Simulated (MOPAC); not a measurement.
Input for MOPAC: PM6 on CH2F2 (SMILES FCF).

```
PM6 1SCF PRECISE CHARGE=0 THREADS=1
CH2F2

F     -0.01156404 1    -1.07894406 1     3.87092952 1
C      0.24928217 1     0.23952471 1     4.13317863 1
F      1.39006477 1     0.30536462 1     4.88047309 1
H     -0.57566149 1     0.63828118 1     4.72591529 1
H      0.40748610 1     0.75371233 1     3.18646911 1
```

The log:

```
*******************************************************************************
 **                                                                           **
 **                              MOPAC v23.2.5                                **
 **                                                                           **
 *******************************************************************************
 ** MOPAC's Digital Object Identifier: https://doi.org/10.5281/zenodo.6511958 **
 **                                                                           **
 ** Please cite the open-source release paper for use of this MOPAC version:  **
 ** J. E. Moussa and J. J. P. Stewart (2026)                                  **
 ** MOPAC: An open-source semiempirical molecular orbital program             **
 ** J. Open Source Softw., 11(119), 8025, https://doi.org/10.21105/joss.08025 **
 *******************************************************************************

                              PM6 CALCULATION RESULTS

 *******************************************************************************
 *  PM6        - The PM6 Hamiltonian to be used
 *
 *
 *
 *                 CHARGE ON SYSTEM = 0
 *
 *
 *
 *  PRECISE    - TIGHTER CRITERIA TO BE USED
 *  1SCF       - DO 1 SCF AND THEN STOP
 *  THREADS=1  - MULTI-THREADING NOT USED
 *  T=         - A TIME OF 172800.0 SECONDS REQUESTED
 *  DUMP=N     - RESTART FILE WRITTEN EVERY 7200.0 SECONDS REQUESTED
 *******************************************************************************
PM6 1SCF PRECISE CHARGE=0 THREADS=1
 CH2F2

   ATOM   CHEMICAL          X               Y               Z
  NUMBER   SYMBOL      (ANGSTROMS)     (ANGSTROMS)     (ANGSTROMS)

     1       F         -0.01156404  *  -1.07894406  *   3.87092952  *
     2       C          0.24928217  *   0.23952471  *   4.13317863  *
     3       F          1.39006477  *   0.30536462  *   4.88047309  *
     4       H         -0.57566149  *   0.63828118  *   4.72591529  *
     5       H          0.40748610  *   0.75371233  *   3.18646911  *



          CARTESIAN COORDINATES

    NO.       ATOM           X           Y           Z

     1         F         -0.0116     -1.0789      3.8709
     2         C          0.2493      0.2395      4.1332
     3         F          1.3901      0.3054      4.8805
     4         H         -0.5757      0.6383      4.7259
     5         H          0.4075      0.7537      3.1865

 General Reference for PM6:
 "Optimization of Parameters for Semiempirical Methods V: Modification of NDDO Approximations
 and Application to 70 Elements", J. J. P. Stewart, J. Mol. Mod., 13, 1173-1213 (2007)
 URL: https://link.springer.com/article/10.1007/s00894-007-0233-4

           Empirical Formula: C H2 F2  =     5 atoms



      MOLECULAR POINT GROUP   :   C2v


      RHF CALCULATION, NO. OF DOUBLY OCCUPIED LEVELS = 10


 -------------------------------------------------------------------------------
 PM6 1SCF PRECISE CHARGE=0 THREADS=1
 CH2F2



     1SCF WAS SPECIFIED, SO BFGS WAS NOT USED
     SCF FIELD WAS ACHIEVED


                              PM6 CALCULATION
                                                       MOPAC v23.2.5 Linux




          FINAL HEAT OF FORMATION =       -103.37673 KCAL/MOL =    -432.52824 KJ/MOL


          COSMO AREA              =         72.28 SQUARE ANGSTROMS
          COSMO VOLUME            =         53.33 CUBIC ANGSTROMS

          IONIZATION POTENTIAL    =         13.431166 EV
          HOMO LUMO ENERGIES (EV) =        -13.431  2.493
          NO. OF FILLED LEVELS    =         10
          MOLECULAR WEIGHT        =         52.0236         POINT GROUP:  C2v

          MOLECULAR DIMENSIONS (Angstroms)

            Atom       Atom       Distance
            F     3    F     1     2.21361
            H     5    H     4     1.83023
            F     1    H     4     1.39514


          SCF CALCULATIONS        =          1





   ATOM   CHEMICAL          X               Y               Z
  NUMBER   SYMBOL      (ANGSTROMS)     (ANGSTROMS)     (ANGSTROMS)

     1       F         -0.01156404  *  -1.07894406  *   3.87092952  *
     2       C          0.24928217  *   0.23952471  *   4.13317863  *
     3       F          1.39006477  *   0.30536462  *   4.88047309  *
     4       H         -0.57566149  *   0.63828118  *   4.72591529  *
     5       H          0.40748610  *   0.75371233  *   3.18646911  *

                             CARTESIAN COORDINATES

   1    F       -0.011564040    -1.078944060     3.870929520
   2    C        0.249282170     0.239524710     4.133178630
   3    F        1.390064770     0.305364620     4.880473090
   4    H       -0.575661490     0.638281180     4.725915290
   5    H        0.407486100     0.753712330     3.186469110


           Empirical Formula: C H2 F2  =     5 atoms



      MOLECULAR POINT GROUP   :   C2v


                  EIGENVALUES
 -41.81268 -41.72215 -25.17772 -18.52775 -18.00136 -17.74602 -16.40500 -15.43493
 -14.71836 -13.43117   2.49311   2.53620   4.47083   4.59741


              NET ATOMIC CHARGES AND DIPOLE CONTRIBUTIONS

  ATOM NO.   TYPE          CHARGE      No. of ELECS.   s-Pop       p-Pop
    1          F          -0.179342        7.1793     1.97296     5.20638
    2          C           0.088050        3.9119     1.15587     2.75608
    3          F          -0.176324        7.1763     1.97254     5.20378
    4          H           0.133530        0.8665     0.86647
    5          H           0.134085        0.8659     0.86591
 DIPOLE           X         Y         Z       TOTAL
 POINT-CHG.    -1.169     1.667    -0.637     2.133
 HYBRID         0.136    -0.192     0.074     0.246
 SUM           -1.033     1.475    -0.563     1.887


          ATOMIC ORBITAL ELECTRON POPULATIONS

     Atom    s        px        py        pz
    1  F   1.97296   1.94977   1.29861   1.95800
    2  C   1.15587   0.90124   0.83635   1.01848
    3  F   1.97254   1.46595   1.97427   1.76355
    4  H   0.86647
    5  H   0.86591

 **********************
 *                    *
 * JOB ENDED NORMALLY *
 *                    *
 **********************




 == MOPAC DONE ==
```

The run finished.

Cost: very roughly 0.020 core-seconds.
